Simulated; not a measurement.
**AlNH (doublet): correlated methods under varied settings at scale of all distances = 1.000**

Aim: run AlNH (doublet) at one geometry under a spread of methods and options, and see what each costs and gives.

Computed with an electronic-structure code, Gaussian basis. Level: the settings change from run to run.

16 further runs of the same task are left out: 5 for a known fault of the program, 10 that didn't finish, 1 set aside as unsound or not needed.

### Step 1. The geometry

The geometry derives from a PBE0/def2-TZVP stationary point (not a proven minimum). All distances are scaled together.

3 atoms, charge 0, spin multiplicity 2.

Atoms are counted from 1 here; the program's logs count them from 0.

Bond lengths: Al1–N2 1.737 Å, N2–H3 1.016 Å. Angles: Al1–N2–H3 130.8°.

### Step 2. CCSD on ROHF/def2-SVPD

Input file in.yaml:

```yaml
crystal:
  periodic: [false, false, false]
  atoms:
    - {symbol: Al, position_ang: [0.000000, 0.032676, 0.636525]}
    - {symbol: N, position_ang: [0.000000, -0.106661, -1.095305]}
    - {symbol: H, position_ang: [0.000000, 0.607486, -1.818390]}
basis:
  gaussian: {orbitals: def2-SVPD, fitting: {mean_field: def2-universal-jkfit}}
magnetization: {spin_polarized: false, initial_magnetization: 1}
correlation: {method: ccsd, electrons: all}
```

On the command line:

```
$ dft run in.yaml --threads 1 --pin off --events-out ev --progress --plain --max-ram 2393MiB
```

Standard output:

```text
Functional definition: HF
  name "HF"
  cite "Fock, Z. Phys. 61, 126 (1930) doi:10.1007/BF01340294"
  parent pbe
  exchange = exact_x
  correlation = 0
223 factors; integrals over basis functions are off by at most 2.0e-1 eV
mean field evaluation 1: about -8069.3741 eV, gradient 4.2e1 eV
mean field evaluation 2: about -8063.9094 eV, gradient 5.9e1 eV
mean field evaluation 4: about -8074.8479 eV, gradient 2.6e0 eV
mean field evaluation 8: about -8074.7640 eV, gradient 1.9e0 eV
mean field evaluation 16: about -8075.5808 eV, gradient 4.1e-1 eV
mean field evaluation 32: about -8074.7397 eV, gradient 1.8e0 eV
mean field evaluation 64: about -8074.6519 eV, gradient 2.6e0 eV
mean field evaluation 96: about -8075.5221 eV, gradient 1.9e0 eV
mean field evaluation 128: about -8070.9657 eV, gradient 2.6e0 eV
mean field evaluation 160: about -8075.5671 eV, gradient 1.8e-3 eV
mean field evaluation 192: about -8067.7383 eV, gradient 2.6e0 eV
mean field evaluation 224: about -8075.0514 eV, gradient 2.4e0 eV
mean field evaluation 256: about -8074.7651 eV, gradient 4.8e-1 eV
mean field evaluation 288: about -8075.7304 eV, gradient 2.7e-2 eV
mean field evaluation 320: about -8070.0620 eV, gradient 5.7e0 eV
mean field evaluation 352: about -8067.0141 eV, gradient 3.3e0 eV
mean field evaluation 384: about -8066.6435 eV, gradient 2.5e-2 eV
mean field evaluation 416: about -8074.7645 eV, gradient 4.8e-1 eV
mean field evaluation 448: about -8074.7727 eV, gradient 5.5e-1 eV
mean field evaluation 480: about -8066.9007 eV, gradient 3.8e0 eV
mean field -8075.73041299 eV, -296.7776187507 hartree, gradient 5.5e-7 eV, S^2 0.750000; 11 other end points of the search recorded, 0 dependent functions left out
mean field evaluation 512: about -8075.8621 eV, gradient 9.1e-3 eV
mean field evaluation 544: about -8075.8597 eV, gradient 1.1e-1 eV
mean field evaluation 576: about -8075.7722 eV, gradient 1.2e0 eV
determinant -8075.73041299 eV, -296.7776187507 hartree, with singles and doubles -8082.03220533 eV, -297.0092053479 hartree
determinant -8075.56710579 eV, -296.7716173219 hartree, with singles and doubles -8082.16338104 eV, -297.0140259662 hartree
determinant -8070.56810633 eV, -296.5879074801 hartree, with singles and doubles -8078.33048302 eV, -296.8731695618 hartree
determinant -8075.73041299 eV, -296.7776187507 hartree, with singles and doubles -8082.02393108 eV, -297.0089012746 hartree
determinant -8075.56710579 eV, -296.7716173219 hartree, with singles and doubles -8082.21171194 eV, -297.0158020938 hartree
reference -8075.56710579 eV, -296.7716173219 hartree; 11, 10 occupied and 41, 42 virtual orbitals, 223 factors
second order -5.64098597 eV of doubles, -0.08343295 eV of singles
cycle   1  -6.64460611 eV  change    3.4e-8 eV  update   3.5e-6
Total energy: -8082.21171190 eV, -297.0158020926 hartree
```

Run time: 11 s. Hardware: 1 thread of Arm Neoverse V1, shared host.

From the report: correlation -6.6446 eV; T1 0.070; largest double amplitude 0.09.

### Step 3. MRCISD+Q(relaxed)(7,7)/6-31G

Input file in.yaml:

```yaml
crystal:
  periodic: [false, false, false]
  atoms:
    - {symbol: Al, position_ang: [0.000000, 0.032676, 0.636525]}
    - {symbol: N, position_ang: [0.000000, -0.106661, -1.095305]}
    - {symbol: H, position_ang: [0.000000, 0.607486, -1.818390]}
basis:
  gaussian: {orbitals: 6-31G}
magnetization: {spin_polarized: false, initial_magnetization: 1}
correlation: {method: fic_mrcisd_q_relaxed, electrons: all, active_space: {window: {electrons: 7, orbitals: 7}, states: [{multiplicity: 2, weights: [1, 1, 0.5, 1]}]}}
```

Same command.

Standard output:

```text
Functional definition: HF
  name "HF"
  cite "Fock, Z. Phys. 61, 126 (1930) doi:10.1007/BF01340294"
  parent pbe
  exchange = exact_x
  correlation = 0
512 factors; integrals over basis functions are off by at most 1.9e-7 eV
mean field evaluation 1: about -8071.1679 eV, gradient 4.1e1 eV
mean field evaluation 2: about -8071.1710 eV, gradient 4.1e1 eV
mean field evaluation 4: about -8076.5653 eV, gradient 3.6e0 eV
mean field evaluation 8: about -8076.4980 eV, gradient 3.8e0 eV
mean field evaluation 16: about -8077.5725 eV, gradient 7.5e-4 eV
mean field evaluation 32: about -8077.6131 eV, gradient 8.9e-4 eV
mean field evaluation 64: about -8077.5724 eV, gradient 5.1e-2 eV
mean field evaluation 96: about -8077.6041 eV, gradient 1.1e-1 eV
mean field evaluation 128: about -8074.8673 eV, gradient 1.2e1 eV
mean field evaluation 160: about -8077.5662 eV, gradient 4.4e-1 eV
mean field -8077.61313618 eV, -296.8468075517 hartree, gradient 1.4e-6 eV, S^2 0.750000; 11 other end points of the search recorded, 0 dependent functions left out
reference -8077.61313618 eV, -296.8468075517 hartree; 11, 10 occupied and 13, 14 virtual orbitals, 512 factors
state -8079.30220100 eV, -296.9088795392 hartree
state -8078.73016173 eV, -296.8878574836 hartree
state -8078.04882409 eV, -296.8628187873 hartree
state -8075.68608892 eV, -296.7759898710 hartree
contracted CI cycle   1: correlation 0.00000000 eV, 0.0000000000 hartree, residual 1.36e1 eV
contracted CI cycle   2: correlation -2.25793083 eV, -0.0829774277 hartree, residual 3.12e0 eV
contracted CI cycle   3: correlation -2.41347659 eV, -0.0886936286 hartree, residual 1.33e0 eV
contracted CI cycle   4: correlation -2.44139545 eV, -0.0897196279 hartree, residual 6.56e-1 eV
contracted CI cycle   5: correlation -2.44773708 eV, -0.0899526784 hartree, residual 3.74e-1 eV
contracted CI cycle   6: correlation -2.45018614 eV, -0.0900426800 hartree, residual 2.00e-1 eV
contracted CI cycle   7: correlation -2.45089590 eV, -0.0900687631 hartree, residual 1.17e-1 eV
contracted CI cycle   8: correlation -2.45117867 eV, -0.0900791545 hartree, residual 6.54e-2 eV
contracted CI cycle   9: correlation -2.45125906 eV, -0.0900821088 hartree, residual 3.81e-2 eV
contracted CI cycle  10: correlation -2.45128439 eV, -0.0900830399 hartree, residual 2.23e-2 eV
contracted CI cycle  11: correlation -2.45129516 eV, -0.0900834356 hartree, residual 1.25e-2 eV
contracted CI cycle  12: correlation -2.45129861 eV, -0.0900835623 hartree, residual 6.43e-3 eV
contracted CI cycle  13: correlation -2.45129942 eV, -0.0900835922 hartree, residual 3.65e-3 eV
contracted CI cycle  14: correlation -2.45129964 eV, -0.0900836004 hartree, residual 2.30e-3 eV
contracted CI cycle  15: correlation -2.45129973 eV, -0.0900836035 hartree, residual 1.10e-3 eV
state -8079.30220100 eV, -296.9088795392 hartree; corrected -8081.87011670 eV, -297.0032487003 hartree
contracted CI cycle   1: correlation 0.00000000 eV, 0.0000000000 hartree, residual 1.39e1 eV
contracted CI cycle   2: correlation -2.36160912 eV, -0.0867875344 hartree, residual 3.41e0 eV
contracted CI cycle   3: correlation -2.54010259 eV, -0.0933470484 hartree, residual 1.47e0 eV
contracted CI cycle   4: correlation -2.57327133 eV, -0.0945659773 hartree, residual 6.60e-1 eV
contracted CI cycle   5: correlation -2.57990164 eV, -0.0948096364 hartree, residual 3.27e-1 eV
contracted CI cycle   6: correlation -2.58192068 eV, -0.0948838348 hartree, residual 1.39e-1 eV
contracted CI cycle   7: correlation -2.58226332 eV, -0.0948964267 hartree, residual 6.26e-2 eV
contracted CI cycle   8: correlation -2.58233277 eV, -0.0948989789 hartree, residual 2.82e-2 eV
contracted CI cycle   9: correlation -2.58234498 eV, -0.0948994276 hartree, residual 1.43e-2 eV
contracted CI cycle  10: correlation -2.58234822 eV, -0.0948995469 hartree, residual 7.55e-3 eV
contracted CI cycle  11: correlation -2.58234931 eV, -0.0948995868 hartree, residual 3.67e-3 eV
contracted CI cycle  12: correlation -2.58234958 eV, -0.0948995967 hartree, residual 1.64e-3 eV
state -8078.73016173 eV, -296.8878574836 hartree; corrected -8081.44304461 eV, -296.9875540905 hartree
contracted CI cycle   1: correlation -0.00000000 eV, -0.0000000000 hartree, residual 1.35e1 eV
contracted CI cycle   2: correlation -2.22621106 eV, -0.0818117474 hartree, residual 3.08e0 eV
contracted CI cycle   3: correlation -2.38963328 eV, -0.0878174031 hartree, residual 1.41e0 eV
contracted CI cycle   4: correlation -2.42579529 eV, -0.0891463325 hartree, residual 7.28e-1 eV
contracted CI cycle   5: correlation -2.43474099 eV, -0.0894750812 hartree, residual 4.68e-1 eV
contracted CI cycle   6: correlation -2.44006030 eV, -0.0896705621 hartree, residual 3.44e-1 eV
contracted CI cycle   7: correlation -2.44264861 eV, -0.0897656807 hartree, residual 2.85e-1 eV
contracted CI cycle   8: correlation -2.44591535 eV, -0.0898857313 hartree, residual 3.34e-1 eV
contracted CI cycle   9: correlation -2.45213233 eV, -0.0901142012 hartree, residual 5.80e-1 eV
contracted CI cycle  10: correlation -2.48100413 eV, -0.0911752201 hartree, residual 1.47e0 eV
contracted CI cycle  11: correlation -2.40980363 eV, -0.0885586498 hartree, residual 9.04e-1 eV
contracted CI cycle  12: correlation -2.41999811 eV, -0.0889332904 hartree, residual 2.95e-1 eV
contracted CI cycle  13: correlation -2.42158863 eV, -0.0889917406 hartree, residual 1.51e-1 eV
contracted CI cycle  14: correlation -2.42195234 eV, -0.0890051069 hartree, residual 8.54e-2 eV
contracted CI cycle  15: correlation -2.42207426 eV, -0.0890095874 hartree, residual 4.55e-2 eV
contracted CI cycle  16: correlation -2.42210795 eV, -0.0890108256 hartree, residual 2.74e-2 eV
contracted CI cycle  17: correlation -2.42212443 eV, -0.0890114310 hartree, residual 1.75e-2 eV
contracted CI cycle  18: correlation -2.42213486 eV, -0.0890118144 hartree, residual 1.92e-2 eV
contracted CI cycle  19: correlation -2.42215447 eV, -0.0890125350 hartree, residual 3.51e-2 eV
contracted CI cycle  20: correlation -2.42232489 eV, -0.0890187977 hartree, residual 1.43e-1 eV
contracted CI cycle  21: correlation -2.42200842 eV, -0.0890071677 hartree, residual 5.22e-2 eV
contracted CI cycle  22: correlation -2.42204699 eV, -0.0890085852 hartree, residual 2.09e-2 eV
contracted CI cycle  23: correlation -2.42205378 eV, -0.0890088347 hartree, residual 1.09e-2 eV
contracted CI cycle  24: correlation -2.42205583 eV, -0.0890089099 hartree, residual 6.22e-3 eV
contracted CI cycle  25: correlation -2.42205642 eV, -0.0890089317 hartree, residual 3.66e-3 eV
contracted CI cycle  26: correlation -2.42205666 eV, -0.0890089406 hartree, residual 1.84e-3 eV
state -8078.04882409 eV, -296.8628187873 hartree; corrected -8080.58802511 eV, -296.9561327035 hartree
contracted CI cycle   1: correlation 0.00000000 eV, 0.0000000000 hartree, residual 1.39e1 eV
contracted CI cycle   2: correlation -2.28779590 eV, -0.0840749485 hartree, residual 3.17e0 eV
contracted CI cycle   3: correlation -2.43679517 eV, -0.0895505707 hartree, residual 1.16e0 eV
contracted CI cycle   4: correlation -2.45899992 eV, -0.0903665802 hartree, residual 3.87e-1 eV
contracted CI cycle   5: correlation -2.46194096 eV, -0.0904746614 hartree, residual 2.16e-1 eV
contracted CI cycle   6: correlation -2.46583624 eV, -0.0906178103 hartree, residual 6.30e-1 eV
contracted CI cycle   7: correlation -2.46071388 eV, -0.0904295671 hartree, residual 2.55e-1 eV
contracted CI cycle   8: correlation -2.46146672 eV, -0.0904572336 hartree, residual 1.06e-1 eV
contracted CI cycle   9: correlation -2.46164500 eV, -0.0904637852 hartree, residual 5.86e-2 eV
contracted CI cycle  10: correlation -2.46170332 eV, -0.0904659286 hartree, residual 3.12e-2 eV
contracted CI cycle  11: correlation -2.46172138 eV, -0.0904665922 hartree, residual 1.75e-2 eV
contracted CI cycle  12: correlation -2.46172843 eV, -0.0904668511 hartree, residual 9.73e-3 eV
contracted CI cycle  13: correlation -2.46173184 eV, -0.0904669765 hartree, residual 9.09e-3 eV
contracted CI cycle  14: correlation -2.46172278 eV, -0.0904666434 hartree, residual 3.26e-2 eV
contracted CI cycle  15: correlation -2.46172933 eV, -0.0904668841 hartree, residual 8.23e-3 eV
contracted CI cycle  16: correlation -2.46173041 eV, -0.0904669241 hartree, residual 4.06e-3 eV
contracted CI cycle  17: correlation -2.46173080 eV, -0.0904669384 hartree, residual 2.76e-3 eV
contracted CI cycle  18: correlation -2.46173101 eV, -0.0904669458 hartree, residual 1.67e-3 eV
state -8075.68608892 eV, -296.7759898710 hartree; corrected -8078.26083263 eV, -296.8706099575 hartree
Total energy: -8080.53371614 eV, -296.9541368857 hartree
```

Run time: 23 s. Hardware: 1 thread of Arm Neoverse V1, shared host.

From the report: 625 determinants; active occupations (of the averaged states) 1.98, 1.77, 1.43, 1.39, 0.36, 0.04, 0.02.

### Step 4. CCSDT(Q) on ROHF/def2-SVP

Input file in.yaml:

```yaml
crystal:
  periodic: [false, false, false]
  atoms:
    - {symbol: Al, position_ang: [0.000000, 0.032676, 0.636525]}
    - {symbol: N, position_ang: [0.000000, -0.106661, -1.095305]}
    - {symbol: H, position_ang: [0.000000, 0.607486, -1.818390]}
basis:
  gaussian: {orbitals: def2-SVP}
magnetization: {spin_polarized: false, initial_magnetization: 1}
correlation: {method: ccsdt_q, electrons: outside_noble_gas}
output: {forces: true}
```

Same command.

Standard output:

```text
Functional definition: HF
  name "HF"
  cite "Fock, Z. Phys. 61, 126 (1930) doi:10.1007/BF01340294"
  parent pbe
  exchange = exact_x
  correlation = 0
621 factors; integrals over basis functions are off by at most 2.0e-7 eV
mean field evaluation 1: about -8068.9640 eV, gradient 4.2e1 eV
mean field evaluation 2: about -8068.9666 eV, gradient 4.2e1 eV
mean field evaluation 4: about -8074.4070 eV, gradient 4.6e0 eV
mean field evaluation 8: about -8074.4357 eV, gradient 3.8e0 eV
mean field evaluation 16: about -8075.3944 eV, gradient 1.8e-6 eV
mean field evaluation 32: about -8075.5383 eV, gradient 1.3e-4 eV
mean field evaluation 64: about -8075.3944 eV, gradient 1.5e-2 eV
mean field evaluation 96: about -8070.5843 eV, gradient 2.6e0 eV
mean field evaluation 128: about -8069.6046 eV, gradient 1.1e1 eV
mean field evaluation 160: about -8075.3944 eV, gradient 2.8e-4 eV
mean field evaluation 192: about -8070.1792 eV, gradient 1.3e-3 eV
mean field evaluation 224: about -8074.5031 eV, gradient 1.1e0 eV
mean field evaluation 256: about -8074.3873 eV, gradient 8.4e-1 eV
mean field evaluation 288: about -8074.3940 eV, gradient 7.9e-1 eV
mean field evaluation 320: about -8075.3580 eV, gradient 1.3e0 eV
mean field evaluation 352: about -8068.0074 eV, gradient 1.3e-4 eV
mean field evaluation 384: about -8066.3761 eV, gradient 5.5e0 eV
mean field evaluation 416: about -8066.7102 eV, gradient 2.2e-4 eV
mean field evaluation 448: about -8075.3944 eV, gradient 1.9e-6 eV
mean field evaluation 480: about -8074.4159 eV, gradient 6.9e-1 eV
mean field evaluation 512: about -8074.3317 eV, gradient 1.3e0 eV
mean field evaluation 544: about -8074.3773 eV, gradient 1.3e0 eV
mean field evaluation 576: about -8075.5383 eV, gradient 1.6e-3 eV
mean field -8075.53833794 eV, -296.7705601228 hartree, gradient 1.0e-6 eV, S^2 0.750000; 13 other end points of the search recorded, 0 dependent functions left out
mean field evaluation 608: about -8075.6596 eV, gradient 1.5e-3 eV
mean field evaluation 640: about -8075.6577 eV, gradient 9.8e-2 eV
mean field evaluation 672: about -8075.6596 eV, gradient 1.7e-3 eV
mean field evaluation 704: about -8075.6428 eV, gradient 3.6e-1 eV
determinant -8075.53833794 eV, -296.7705601228 hartree, with singles and doubles -8081.16283310 eV, -296.9772565076 hartree
determinant -8075.39443025 eV, -296.7652716127 hartree, with singles and doubles -8081.28936684 eV, -296.9819065368 hartree
determinant -8070.17920806 eV, -296.5736157322 hartree, with singles and doubles -8077.25564970 eV, -296.8336701659 hartree
determinant -8075.53833794 eV, -296.7705601228 hartree, with singles and doubles -8081.16351092 eV, -296.9772814168 hartree
determinant -8075.39443025 eV, -296.7652716127 hartree, with singles and doubles -8081.32567207 eV, -296.9832407291 hartree
mean field evaluation 736: about -8074.4939 eV, gradient 6.6e-1 eV
mean field evaluation 768: about -8074.3720 eV, gradient 9.4e-1 eV
mean field evaluation 800: about -8074.5428 eV, gradient 1.3e0 eV
6 core orbitals not correlated: weight in the atoms' cores, before any rotation towards them, 1.000 or more for the frozen orbitals, at most 0.000 for the correlated occupied ones
reference -8075.39443025 eV, -296.7652716127 hartree; 5, 4 occupied and 26, 27 virtual orbitals, 621 factors
second order -4.94359172 eV of doubles, -0.07680853 eV of singles
cycle   1  -5.46122741 eV  change   -4.4e-1 eV  update   9.6e-2
cycle   2  -5.79502808 eV  change   -3.3e-1 eV  update   5.0e-2
cycle   3  -5.98995716 eV  change   -1.9e-1 eV  update   4.3e-2
cycle   4  -5.99571106 eV  change   -5.8e-3 eV  update   3.0e-2
cycle   5  -6.04909715 eV  change   -5.3e-2 eV  update   2.6e-2
cycle   6  -6.12896378 eV  change   -8.0e-2 eV  update   2.0e-2
cycle   7  -6.15434234 eV  change   -2.5e-2 eV  update   1.3e-2
cycle   8  -6.19181991 eV  change   -3.7e-2 eV  update   8.7e-3
cycle   9  -6.19378450 eV  change   -2.0e-3 eV  update   3.9e-3
cycle  10  -6.19592037 eV  change   -2.1e-3 eV  update   2.2e-3
cycle  11  -6.19886535 eV  change   -2.9e-3 eV  update   1.3e-3
cycle  12  -6.19884354 eV  change    2.2e-5 eV  update   6.7e-4
cycle  13  -6.19911551 eV  change   -2.7e-4 eV  update   3.8e-4
cycle  14  -6.19973618 eV  change   -6.2e-4 eV  update   2.0e-4
cycle  15  -6.19962911 eV  change    1.1e-4 eV  update   1.1e-4
cycle  16  -6.19958050 eV  change    4.9e-5 eV  update   6.5e-5
cycle  17  -6.19960259 eV  change   -2.2e-5 eV  update   4.1e-5
cycle  18  -6.19962806 eV  change   -2.5e-5 eV  update   2.8e-5
cycle  19  -6.19967544 eV  change   -4.7e-5 eV  update   1.6e-5
cycle  20  -6.19969831 eV  change   -2.3e-5 eV  update   9.0e-6
cycle  21  -6.19970047 eV  change   -2.2e-6 eV  update   5.4e-6
cycle  22  -6.19969992 eV  change    5.5e-7 eV  update   3.2e-6
cycle  23  -6.19969772 eV  change    2.2e-6 eV  update   2.1e-6
cycle  24  -6.19969556 eV  change    2.2e-6 eV  update   1.4e-6
cycle  25  -6.19969535 eV  change    2.1e-7 eV  update   8.1e-7
perturbative correction -0.03072805 eV, -0.0011292349 hartree
the calculation of the forces begins
Total energy: -8081.62485364 eV, -296.9942354493 hartree
Atom 0 at     0.000000     0.032676     0.636525 Å, force     0.000000    -0.033102     0.264655 eV/Å
Atom 1 at     0.000000    -0.106661    -1.095305 Å, force     0.000000    -0.195236     0.098449 eV/Å
Atom 2 at     0.000000     0.607486    -1.818390 Å, force    -0.000000     0.228338    -0.363104 eV/Å
Dipole moment:    -0.000000     0.116510     0.130031 e Å
```

Wall time 89 s (1 thread of Arm Neoverse V1, shared host); peak memory 0.85 GiB.

From the report: correlation -6.2304 eV; T1 0.117; largest double amplitude 0.13.

### Step 5. The runs in one table

```
                                                level         correlated  functions  energy (eV)  time
                               CCSD on ROHF/def2-SVPD                all         52   -8082.2117  11 s
MRCISD+Q(relaxed)(7,7)/6-31G (mean of several states)                all         24   -8080.5337  23 s
                            CCSDT(Q) on ROHF/def2-SVP  outside noble gas         37   -8081.6249  89 s
```

### Step 6. What came out

| quantity | value |
| --- | --- |
| runs | 3 |
| quickest | CCSD on ROHF/def2-SVPD, 11 s |
| slowest | CCSDT(Q) on ROHF/def2-SVP, 89 s |

Total energies in different bases, with other cores or another treatment of relativity can't be set against each other. CCSDT(Q) on ROHF/def2-SVP took 8 times as long as CCSD on ROHF/def2-SVPD; the jobs differ in more than the method.
